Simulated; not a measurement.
According to LDA in a plane-wave PAW code, Pt in the fcc (Cu type) structure (Fm-3m) relaxes to a = 3.894 Å. Pt has 12 nearest neighbours from 2.75 Å (cuboctahedral).

Electronic character: metallic (no gap).

Measured, for comparison: a (Å) 3.913 [static lattice; 0 K; as given in Daniel Mejia-Rodriguez, S. B. Trickey, Physical review. B. (2018), arXiv:1807.09216] against 3.894. The calculation is for a static lattice.

The cell was relaxed with LDA under the symmetry of its start. The run is not spin-polarised. Scalar-relativistic: spin–orbit coupling is off unless named, which matters more the heavier the elements.

Potentials: the earlier of the program's two PAW sets. The files were generated under PBE; for other functionals the program regenerates the frozen cores, and for LDA and PBEsol the local potential too.
